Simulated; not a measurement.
# CHP (singlet): PBE0, B3LYP, wB97M-V over a scan of the scale of all distances, 6-31G

How well do these functionals follow the top wave-function level for CHP (singlet) over a scan of the scale of all distances?

Program: an electronic-structure code, Gaussian basis. Level of theory: 6-31G, all electrons in the functionals. These are calculated values, not measurements.

To be run: PBE0, B3LYP, wB97M-V, at 0.893; 1.000; 1.116; 1.319; 1.526; 1.715; 2.012; 2.389.

24 further runs of the same task are left out: 7 for a known fault of the program, 13 that didn't finish, 4 set aside as unsound or not needed.

## 1. The geometry

The geometry derives from a PBE0/def2-TZVP stationary point (not a proven minimum). All distances are scaled together.

3 atoms, charge 0, spin multiplicity 1.

Atoms are counted from 1 here; the program's logs count them from 0.

Bond lengths: C1–P2 1.596 Å, P2–H3 1.420 Å. Angles: C1–P2–H3 180.0°.

Coordinates:

```mol
CHP
  3D, bonds by distance, orders not assigned

  3  2  0  0  0  0  0  0  0  0999 V2000
    0.0000    0.0000    1.5372 C   0  0
    0.0000    0.0000   -0.0585 P   0  0
    0.0000    0.0000   -1.4787 H   0  0
  1  2  8  0
  2  3  8  0
M  END
```

No dispersion term is added; wB97M-V holds VV10 nonlocal correlation. B3LYP takes the VWN-RPA correlation.

The geometry shown and the zero of energy belong to the point 1.000. The yardstick, FCI, and other wave-function levels (R restricted, U unrestricted, valence and pair active spaces) come from earlier runs.

## 2. PBE0, 0.893

File in.yaml:

```yaml
crystal:
  periodic: [false, false, false]
  atoms:
    - {symbol: C, position_ang: [0.000000, 0.000000, 1.372720]}
    - {symbol: P, position_ang: [0.000000, 0.000000, -0.052240]}
    - {symbol: H, position_ang: [0.000000, 0.000000, -1.320479]}
basis:
  gaussian: {orbitals: 6-31G}
hamiltonian: {xc: {name: PBE0}}
output: {forces: true, orbitals: {seedname: orbitals}}
```

Launch:

```
> dft run in.yaml --threads 1 --pin off --events-out ev --progress --plain --max-ram 2393MiB
```

Log (excerpt; [...] marks lines left out):

```text
Functional definition: PBE0
  name "PBE0"
  cite "Adamo & Barone, J. Chem. Phys. 110, 6158 (1999) doi:10.1063/1.478522"
  cite "Perdew, Burke & Ernzerhof, Phys. Rev. Lett. 77, 3865 (1996) doi:10.1103/PhysRevLett.77.3865"
  parent pbe
[...]
299 factors; integrals over basis functions are off by at most 1.2e-4 eV
[...]
mean field -10328.49665240 eV, -379.5652510692 hartree, gradient 1.5e-5 eV, S^2 0.000000; 0 other end points of the search recorded, 0 dependent functions left out
[...]
reference -10328.49666878 eV, -379.5652516712 hartree; 11, 11 occupied and 13, 13 virtual orbitals, 299 factors
Total energy: -10328.49666878 eV, -379.5652516712 hartree
Atom 0 at     0.000000     0.000000     1.372720 Å, force     0.000000     0.000000    15.767447 eV/Å
Atom 1 at     0.000000     0.000000    -0.052240 Å, force    -0.000000    -0.000000   -11.000074 eV/Å
Atom 2 at     0.000000     0.000000    -1.320479 Å, force     0.000000     0.000000    -4.767373 eV/Å
Dipole moment:    -0.000000    -0.000000    -0.821489 e Å
```

Run time: 0.39 s. Hardware: 1 thread of Arm Neoverse V2, shared host.

## 3. PBE0, 1.000

File in.yaml:

```yaml
crystal:
  periodic: [false, false, false]
  atoms:
    - {symbol: C, position_ang: [0.000000, 0.000000, 1.537200]}
    - {symbol: P, position_ang: [0.000000, 0.000000, -0.058500]}
    - {symbol: H, position_ang: [0.000000, 0.000000, -1.478700]}
basis:
  gaussian: {orbitals: 6-31G}
magnetization: {spin_polarized: true, initial_magnetization: 0}
hamiltonian: {xc: {name: PBE0}}
output: {forces: true, orbitals: {seedname: orbitals}}
```

Same command.

Log (excerpt; [...] marks lines left out):

```text
Functional definition: PBE0
  name "PBE0"
  cite "Adamo & Barone, J. Chem. Phys. 110, 6158 (1999) doi:10.1063/1.478522"
  cite "Perdew, Burke & Ernzerhof, Phys. Rev. Lett. 77, 3865 (1996) doi:10.1103/PhysRevLett.77.3865"
  parent pbe
[...]
299 factors; integrals over basis functions are off by at most 1.9e-4 eV
[...]
reference -10330.20931529 eV, -379.6281902694 hartree; 11, 11 occupied and 13, 13 virtual orbitals, 299 factors
Total energy: -10330.20931529 eV, -379.6281902694 hartree
Atom 0 at     0.000000     0.000000     1.537200 Å, force     0.000000     0.000000     2.209217 eV/Å
Atom 1 at     0.000000     0.000000    -0.058500 Å, force    -0.000000    -0.000000    -2.081392 eV/Å
Atom 2 at     0.000000     0.000000    -1.478700 Å, force     0.000000     0.000000    -0.127825 eV/Å
Dipole moment:    -0.000000     0.000000    -0.674636 e Å
```

Run time: 1.2 s. Hardware: 1 thread of Arm Neoverse V2, shared host.

From the report: ⟨S²⟩ of the determinant 0.000 (pure singlet: 0.00).

## 4. PBE0, 1.116

File in.yaml:

```yaml
crystal:
  periodic: [false, false, false]
  atoms:
    - {symbol: C, position_ang: [0.000000, 0.000000, 1.715515]}
    - {symbol: P, position_ang: [0.000000, 0.000000, -0.065286]}
    - {symbol: H, position_ang: [0.000000, 0.000000, -1.650229]}
basis:
  gaussian: {orbitals: 6-31G}
magnetization: {spin_polarized: true, initial_magnetization: 0}
hamiltonian: {xc: {name: PBE0}}
output: {forces: true, orbitals: {seedname: orbitals}}
```

Same command.

Log (excerpt; [...] marks lines left out):

```text
Functional definition: PBE0
  name "PBE0"
  cite "Adamo & Barone, J. Chem. Phys. 110, 6158 (1999) doi:10.1063/1.478522"
  cite "Perdew, Burke & Ernzerhof, Phys. Rev. Lett. 77, 3865 (1996) doi:10.1103/PhysRevLett.77.3865"
  parent pbe
[...]
299 factors; integrals over basis functions are off by at most 2.3e-4 eV
[...]
reference -10329.75824267 eV, -379.6116136565 hartree; 11, 11 occupied and 13, 13 virtual orbitals, 299 factors
Total energy: -10329.75824267 eV, -379.6116136565 hartree
Atom 0 at     0.000000     0.000000     1.715515 Å, force    -0.000000     0.000000    -4.024971 eV/Å
Atom 1 at     0.000000     0.000000    -0.065286 Å, force     0.000000    -0.000000     1.901796 eV/Å
Atom 2 at     0.000000     0.000000    -1.650229 Å, force    -0.000000     0.000000     2.123174 eV/Å
Dipole moment:     0.000000     0.000000    -0.525475 e Å
```

Run time: 0.96 s. Hardware: 1 thread of Arm Neoverse V2, shared host.

From the report: ⟨S²⟩ of the determinant 0.000 (pure singlet: 0.00).

From 1.000: +0.451 eV.

## 5. PBE0, 1.319

File in.yaml:

```yaml
crystal:
  periodic: [false, false, false]
  atoms:
    - {symbol: C, position_ang: [0.000000, 0.000000, 2.027567]}
    - {symbol: P, position_ang: [0.000000, 0.000000, -0.077161]}
    - {symbol: H, position_ang: [0.000000, 0.000000, -1.950405]}
basis:
  gaussian: {orbitals: 6-31G}
magnetization: {spin_polarized: true, initial_magnetization: 0}
hamiltonian: {xc: {name: PBE0}}
output: {orbitals: {seedname: orbitals}}
```

The command is unchanged.

Log (excerpt; [...] marks lines left out):

```text
Functional definition: PBE0
  name "PBE0"
  cite "Adamo & Barone, J. Chem. Phys. 110, 6158 (1999) doi:10.1063/1.478522"
  cite "Perdew, Burke & Ernzerhof, Phys. Rev. Lett. 77, 3865 (1996) doi:10.1103/PhysRevLett.77.3865"
  parent pbe
[...]
299 factors; integrals over basis functions are off by at most 2.7e-4 eV
[...]
mean field -10327.58315213 eV, -379.5316805535 hartree, gradient 2.7e-5 eV, S^2 1.162300; 9 other end points of the search recorded, 0 dependent functions left out
reference -10327.58317156 eV, -379.5316812674 hartree; 11, 11 occupied and 13, 13 virtual orbitals, 299 factors
Total energy: -10327.58317156 eV, -379.5316812674 hartree
```

Run time: 2.3 s. Hardware: 1 thread of Arm Neoverse V2, shared host.

From the report: ⟨S²⟩ of the determinant 1.162 (pure singlet: 0.00). The determinant is far from a pure spin state, so its energy mixes those of several spin states (harmless only where they are near-degenerate, as at dissociation).

From 1.000: +2.626 eV.

The fields below are evaluated on a grid from the run's orbitals.

Frontier orbitals at PBE0/6-31G (alpha spin), with the share of their density that lies nearest to each atom:

| orbital | energy (eV) | lies on |
| --- | --- | --- |
| HOMO-1 | -7.45 | C1 78 %; P2 21 % |
| HOMO | -7.45 | C1 78 %; P2 21 % |
| LUMO | -3.77 | H3 43 %; C1 39 %; P2 19 % |

ELF in a plane through or near 3 of the atoms.

Values, 10 rows by 14 columns:
```
0.00 0.00 0.00 0.00 0.00 0.00 0.04 0.05 0.02 0.00 0.00 0.00 0.00 0.00
0.00 0.00 0.00 0.00 0.02 0.06 0.32 0.41 0.17 0.06 0.10 0.04 0.00 0.00
0.00 0.00 0.01 0.25 0.16 0.19 0.60 0.69 0.37 0.24 0.51 0.31 0.02 0.00
0.00 0.00 0.39 0.96 0.82 0.51 0.81 0.85 0.60 0.62 0.88 0.71 0.13 0.00
0.00 0.02 0.91 1.00 1.00 0.83 0.13 0.18 0.64 0.65 0.56 0.78 0.22 0.00
0.00 0.03 0.94 1.00 1.00 0.89 0.20 0.75 0.58 0.39 0.28 0.76 0.23 0.00
0.00 0.01 0.75 1.00 0.97 0.69 0.57 0.45 0.66 0.73 0.90 0.77 0.18 0.00
0.00 0.00 0.08 0.74 0.46 0.33 0.74 0.81 0.50 0.44 0.76 0.55 0.06 0.00
0.00 0.00 0.00 0.09 0.08 0.13 0.51 0.61 0.30 0.16 0.35 0.20 0.01 0.00
0.00 0.00 0.00 0.00 0.00 0.02 0.14 0.20 0.07 0.01 0.01 0.00 0.00 0.00
```
The map spans 9.3 Å across and 5.2 Å up, centred on the molecule. Atoms in the plane (x, y in Å): C1 (2.0, 0.0), P2 (-0.1, 0.0), H3 (-2.0, 0.0).

On the surface of density 0.002 e/bohr³ the electrostatic potential runs from -0.39 V near C1 to 1.17 V near H3.

The spin density lies nearest to C1 50 %; P2 43 % (beta excess); H3 8 % (beta excess).

## 6. PBE0, 1.526

File in.yaml:

```yaml
crystal:
  periodic: [false, false, false]
  atoms:
    - {symbol: C, position_ang: [0.000000, 0.000000, -2.345767]}
    - {symbol: P, position_ang: [0.000000, 0.000000, 0.089271]}
    - {symbol: H, position_ang: [0.000000, 0.000000, 2.256496]}
basis:
  gaussian: {orbitals: 6-31G}
magnetization: {spin_polarized: true, initial_magnetization: 0}
hamiltonian: {xc: {name: PBE0}}
output: {forces: true, orbitals: {seedname: orbitals}}
```

The command is unchanged.

Log:

```text
Functional definition: PBE0
  name "PBE0"
  cite "Adamo & Barone, J. Chem. Phys. 110, 6158 (1999) doi:10.1063/1.478522"
  cite "Perdew, Burke & Ernzerhof, Phys. Rev. Lett. 77, 3865 (1996) doi:10.1103/PhysRevLett.77.3865"
  parent pbe
  parameter a = 0.25
  parameter kappa = 0.804
  parameter beta = 0.06672455060314922
  exchange = (1 - a)*pbe_x(kappa = kappa, mu = beta*pi^2/3) + a*exact_x
  correlation = pbe_c(beta = beta)
299 factors; integrals over basis functions are off by at most 1.9e-4 eV
mean field evaluation 1: about -10321.5875 eV, gradient 1.9e1 eV
mean field evaluation 2: about -10238.1925 eV, gradient 1.0e2 eV
mean field evaluation 4: about -10323.6698 eV, gradient 9.9e0 eV
mean field evaluation 8: about -10324.3093 eV, gradient 1.4e-1 eV
mean field evaluation 16: about -10324.3147 eV, gradient 1.5e-5 eV
mean field evaluation 32: about -10325.8112 eV, gradient 1.1e-2 eV
mean field evaluation 64: about -10325.0305 eV, gradient 9.1e-6 eV
mean field evaluation 96: about -10325.7484 eV, gradient 1.7e0 eV
mean field -10325.81123513 eV, -379.4665638048 hartree, gradient 4.8e-6 eV, S^2 1.786218; 9 other end points of the search recorded, 0 dependent functions left out
the calculation of the forces begins
reference -10325.81125457 eV, -379.4665645190 hartree; 11, 11 occupied and 13, 13 virtual orbitals, 299 factors
Total energy: -10325.81125457 eV, -379.4665645190 hartree
Atom 0 at     0.000000     0.000000    -2.345767 Å, force    -0.000000    -0.000000     2.119694 eV/Å
Atom 1 at     0.000000     0.000000     0.089271 Å, force     0.000000     0.000000     0.606545 eV/Å
Atom 2 at     0.000000     0.000000     2.256496 Å, force    -0.000000    -0.000000    -2.726239 eV/Å
Dipole moment:    -0.000000    -0.000000     0.249140 e Å
```

Wall time 3.6 s (1 thread of Arm Neoverse V2, shared host).

From the report: ⟨S²⟩ of the determinant 1.786 (pure singlet: 0.00). The determinant is far from a pure spin state, so its energy mixes those of several spin states (harmless only where they are near-degenerate, as at dissociation).

From 1.000: +4.398 eV.

## 7. PBE0, 1.715

File in.yaml:

```yaml
crystal:
  periodic: [false, false, false]
  atoms:
    - {symbol: C, position_ang: [0.000000, 0.000000, 2.636298]}
    - {symbol: P, position_ang: [0.000000, 0.000000, -0.100328]}
    - {symbol: H, position_ang: [0.000000, 0.000000, -2.535970]}
basis:
  gaussian: {orbitals: 6-31G}
magnetization: {spin_polarized: true, initial_magnetization: 0}
hamiltonian: {xc: {name: PBE0}}
output: {orbitals: {seedname: orbitals}}
```

Launched as before.

Log (excerpt; [...] marks lines left out):

```text
Functional definition: PBE0
  name "PBE0"
  cite "Adamo & Barone, J. Chem. Phys. 110, 6158 (1999) doi:10.1063/1.478522"
  cite "Perdew, Burke & Ernzerhof, Phys. Rev. Lett. 77, 3865 (1996) doi:10.1103/PhysRevLett.77.3865"
  parent pbe
[...]
299 factors; integrals over basis functions are off by at most 1.5e-4 eV
[...]
mean field -10325.02168236 eV, -379.4375482756 hartree, gradient 2.3e-6 eV, S^2 2.305192; 14 other end points of the search recorded, 0 dependent functions left out
reference -10325.02170445 eV, -379.4375490874 hartree; 11, 11 occupied and 13, 13 virtual orbitals, 299 factors
Total energy: -10325.02170445 eV, -379.4375490874 hartree
```

Wall time 5.5 s (1 thread of Arm Neoverse V2, shared host).

From the report: ⟨S²⟩ of the determinant 2.305 (pure singlet: 0.00). The determinant is far from a pure spin state, so its energy mixes those of several spin states (harmless only where they are near-degenerate, as at dissociation).

From 1.000: +5.188 eV.

## 8. PBE0, 2.012

File in.yaml:

```yaml
crystal:
  periodic: [false, false, false]
  atoms:
    - {symbol: C, position_ang: [0.000000, 0.000000, 3.092846]}
    - {symbol: P, position_ang: [0.000000, 0.000000, -0.117702]}
    - {symbol: H, position_ang: [0.000000, 0.000000, -2.975144]}
basis:
  gaussian: {orbitals: 6-31G}
magnetization: {spin_polarized: true, initial_magnetization: 0}
hamiltonian: {xc: {name: PBE0}}
output: {forces: true, orbitals: {seedname: orbitals}}
```

The command is unchanged.

Log:

```text
Functional definition: PBE0
  name "PBE0"
  cite "Adamo & Barone, J. Chem. Phys. 110, 6158 (1999) doi:10.1063/1.478522"
  cite "Perdew, Burke & Ernzerhof, Phys. Rev. Lett. 77, 3865 (1996) doi:10.1103/PhysRevLett.77.3865"
  parent pbe
  parameter a = 0.25
  parameter kappa = 0.804
  parameter beta = 0.06672455060314922
  exchange = (1 - a)*pbe_x(kappa = kappa, mu = beta*pi^2/3) + a*exact_x
  correlation = pbe_c(beta = beta)
299 factors; integrals over basis functions are off by at most 2.0e-4 eV
mean field evaluation 1: about -10300.3980 eV, gradient 3.4e1 eV
mean field evaluation 2: about -10135.8844 eV, gradient 1.2e2 eV
mean field evaluation 4: about -10195.3605 eV, gradient 1.0e2 eV
mean field evaluation 8: about -10319.9964 eV, gradient 5.5e-1 eV
mean field evaluation 16: about -10320.9655 eV, gradient 2.5e0 eV
mean field evaluation 32: about -10323.1919 eV, gradient 1.7e-2 eV
mean field evaluation 64: about -10324.4266 eV, gradient 1.2e-6 eV
mean field evaluation 96: about -10324.4266 eV, gradient 8.9e-7 eV
mean field evaluation 128: about -10323.6865 eV, gradient 2.4e-1 eV
mean field evaluation 160: about -10322.3893 eV, gradient 3.8e-1 eV
mean field -10324.42659964 eV, -379.4156793892 hartree, gradient 8.1e-8 eV, S^2 2.710501; 14 other end points of the search recorded, 0 dependent functions left out
the calculation of the forces begins
reference -10324.42662336 eV, -379.4156802609 hartree; 11, 11 occupied and 13, 13 virtual orbitals, 299 factors
Total energy: -10324.42662336 eV, -379.4156802609 hartree
Atom 0 at     0.000000     0.000000     3.092846 Å, force    -0.000000     0.000000    -0.403941 eV/Å
Atom 1 at     0.000000     0.000000    -0.117702 Å, force     0.000000    -0.000000    -0.030407 eV/Å
Atom 2 at     0.000000     0.000000    -2.975144 Å, force    -0.000000     0.000000     0.434348 eV/Å
Dipole moment:    -0.000000    -0.000000     0.086526 e Å
```

Run time: 6.5 s. Hardware: 1 thread of Arm Neoverse V2, shared host.

From the report: ⟨S²⟩ of the determinant 2.711 (pure singlet: 0.00). The determinant is far from a pure spin state, so its energy mixes those of several spin states (harmless only where they are near-degenerate, as at dissociation).

From 1.000: +5.783 eV.

Orbitals, density, ELF and potential are computed afterwards from the orbital file.

Frontier orbitals at PBE0/6-31G (alpha spin), with the share of their density that lies nearest to each atom:

| orbital | energy (eV) | lies on |
| --- | --- | --- |
| HOMO-1 | -7.40 | P2 98 % |
| HOMO | -7.39 | P2 82 %; H3 12 %; C1 6 % |
| LUMO | -2.76 | C1 99 % |

ELF in a plane through or near 3 of the atoms.

Ten even steps from ' ' (0.00) to '@' (1.00):
```
                                                        
                        ......                          
                      ..::----::..                      
          ..--..    ..--++++++==::                      
        ::==++--    ..==******++::                      
      ..**@@@@##..  ::**##%%####==    ........::..      
      ==@@@@@@@@==  --##%%%%%%%%++....==--::==++==..    
      ##@@@@@@@@##..==%%##--==%%**..--##++--##%%##--    
      %%@@@@@@@@@@..++%%..--..++##..==%%++..%%@@%%++    
    ..@@@@@@@@@@@@::++##..####==##..++@@==++%%@@%%++    
    ..@@@@@@@@@@@@::++##..####==##..++@@==##%%@@%%++    
      %%@@@@@@@@@@..++##..++::++##..==%%==..%%@@%%++    
      ##@@@@@@@@##..==%%**--==##**..--##++--##%%##--    
      ==@@@@@@@@==  --##%%%%%%%%++....==--::==++==..    
      ..**@@@@##..  ::**##%%####==    ........::..      
        ..==**--    ..==******++::                      
          ::--..    ..--++++++==::                      
                      ..::----::..                      
                        ......                          
                                                        
```
The map spans 11.4 Å across and 5.2 Å up, centred on the molecule. Atoms in the plane (x, y in Å): C1 (3.1, 0.0), P2 (-0.1, 0.0), H3 (-3.0, 0.0).

log10 of the density (e/Å³) in the same plane.

Values, 10 rows by 14 columns:
```
-4.0 -4.0 -4.0 -4.0 -3.9 -3.2 -2.7 -2.7 -3.0 -3.7 -4.0 -4.0 -4.0 -4.0
-4.0 -4.0 -3.4 -3.0 -2.9 -2.4 -1.9 -1.8 -2.2 -2.8 -2.8 -2.9 -3.3 -4.0
-4.0 -3.9 -2.7 -2.2 -2.2 -1.9 -1.3 -1.2 -1.7 -2.2 -1.9 -2.0 -2.5 -3.8
-4.0 -3.2 -1.9 -1.3 -1.5 -1.3 -0.5 -0.4 -1.1 -1.4 -0.9 -1.0 -1.7 -3.0
-4.0 -2.8 -1.3 -0.4 -0.9 -0.9  0.0  0.6 -0.6 -0.9  0.1 -0.1 -1.1 -2.6
-4.0 -2.7 -1.2 -0.1 -0.7 -0.8  0.3  1.4 -0.6 -0.8  0.6  0.1 -1.0 -2.5
-4.0 -2.9 -1.6 -0.8 -1.1 -1.0 -0.2 -0.2 -0.8 -1.1 -0.4 -0.5 -1.3 -2.8
-4.0 -3.5 -2.2 -1.7 -1.8 -1.5 -0.9 -0.8 -1.4 -1.8 -1.4 -1.5 -2.1 -3.4
-4.0 -4.0 -2.9 -2.4 -2.4 -2.0 -1.5 -1.4 -1.9 -2.4 -2.2 -2.3 -2.8 -4.0
-4.0 -4.0 -4.0 -3.6 -3.4 -2.8 -2.3 -2.3 -2.6 -3.2 -3.5 -3.6 -4.0 -4.0
```
The map spans 11.4 Å across and 5.2 Å up, centred on the molecule. Atoms in the plane (x, y in Å): C1 (3.1, 0.0), P2 (-0.1, 0.0), H3 (-3.0, 0.0).

On the surface of density 0.002 e/bohr³ the electrostatic potential runs from -0.21 to 1.49 V.

The spin density lies nearest to P2 49 %; C1 34 % (beta excess); H3 17 % (beta excess).

## 9. PBE0, 2.389

File in.yaml:

```yaml
crystal:
  periodic: [false, false, false]
  atoms:
    - {symbol: C, position_ang: [0.000000, 0.000000, 3.672371]}
    - {symbol: P, position_ang: [0.000000, 0.000000, -0.139756]}
    - {symbol: H, position_ang: [0.000000, 0.000000, -3.532614]}
basis:
  gaussian: {orbitals: 6-31G}
magnetization: {spin_polarized: true, initial_magnetization: 0}
hamiltonian: {xc: {name: PBE0}}
output: {forces: true, orbitals: {seedname: orbitals}}
```

The command is unchanged.

Log:

```text
Functional definition: PBE0
  name "PBE0"
  cite "Adamo & Barone, J. Chem. Phys. 110, 6158 (1999) doi:10.1063/1.478522"
  cite "Perdew, Burke & Ernzerhof, Phys. Rev. Lett. 77, 3865 (1996) doi:10.1103/PhysRevLett.77.3865"
  parent pbe
  parameter a = 0.25
  parameter kappa = 0.804
  parameter beta = 0.06672455060314922
  exchange = (1 - a)*pbe_x(kappa = kappa, mu = beta*pi^2/3) + a*exact_x
  correlation = pbe_c(beta = beta)
300 factors; integrals over basis functions are off by at most 2.0e-4 eV
mean field evaluation 1: about -10292.1474 eV, gradient 2.8e1 eV
mean field evaluation 2: about -10117.5086 eV, gradient 1.3e2 eV
mean field evaluation 4: about -10159.5452 eV, gradient 1.1e2 eV
mean field evaluation 8: about -10318.1274 eV, gradient 1.8e0 eV
mean field evaluation 16: about -10318.7709 eV, gradient 3.5e-1 eV
mean field evaluation 32: about -10322.7837 eV, gradient 4.7e-1 eV
mean field evaluation 64: about -10324.1572 eV, gradient 7.4e-6 eV
mean field evaluation 96: about -10324.1572 eV, gradient 9.0e-7 eV
mean field evaluation 128: about -10322.7343 eV, gradient 3.8e-1 eV
mean field -10324.15718569 eV, -379.4057786089 hartree, gradient 2.7e-8 eV, S^2 2.933304; 8 other end points of the search recorded, 0 dependent functions left out
the calculation of the forces begins
reference -10324.15721364 eV, -379.4057796362 hartree; 11, 11 occupied and 13, 13 virtual orbitals, 300 factors
Total energy: -10324.15721364 eV, -379.4057796362 hartree
Atom 0 at     0.000000     0.000000     3.672371 Å, force     0.000000    -0.000000    -0.121961 eV/Å
Atom 1 at     0.000000     0.000000    -0.139756 Å, force    -0.000000     0.000000     0.010346 eV/Å
Atom 2 at     0.000000     0.000000    -3.532614 Å, force    -0.000000    -0.000000     0.111615 eV/Å
Dipole moment:     0.000000     0.000000     0.028106 e Å
```

Run time: 6.5 s. Hardware: 1 thread of Arm Neoverse V2, shared host.

From the report: ⟨S²⟩ of the determinant 2.933 (pure singlet: 0.00). The determinant is far from a pure spin state, so its energy mixes those of several spin states (harmless only where they are near-degenerate, as at dissociation).

From 1.000: +6.052 eV.

## 10. B3LYP, 0.893

File in.yaml:

```yaml
crystal:
  periodic: [false, false, false]
  atoms:
    - {symbol: C, position_ang: [0.000000, 0.000000, 1.372720]}
    - {symbol: P, position_ang: [0.000000, 0.000000, -0.052240]}
    - {symbol: H, position_ang: [0.000000, 0.000000, -1.320479]}
basis:
  gaussian: {orbitals: 6-31G}
hamiltonian: {xc: {name: B3LYP}}
```

Launched as before.

Log (excerpt; [...] marks lines left out):

```text
Functional definition: B3LYP
  name "B3LYP"
  cite "Stephens, Devlin, Chabalowski & Frisch, J. Phys. Chem. 98, 11623 (1994) doi:10.1021/j100096a001"
  cite "Becke, Phys. Rev. A 38, 3098 (1988) doi:10.1103/PhysRevA.38.3098"
  cite "Lee, Yang & Parr, Phys. Rev. B 37, 785 (1988) doi:10.1103/PhysRevB.37.785"
  cite "Vosko, Wilk & Nusair, Can. J. Phys. 58, 1200 (1980) doi:10.1139/p80-159"
[...]
299 factors; integrals over basis functions are off by at most 1.2e-4 eV
[...]
mean field -10333.97636440 eV, -379.7666267709 hartree, gradient 2.1e-5 eV, S^2 0.000000; 0 other end points of the search recorded, 0 dependent functions left out
reference -10333.97652932 eV, -379.7666328318 hartree; 11, 11 occupied and 13, 13 virtual orbitals, 299 factors
Total energy: -10333.97652932 eV, -379.7666328318 hartree
```

Wall time 0.3 s (1 thread of Arm Neoverse V2, shared host).

(Continued in part 2 of 3.)
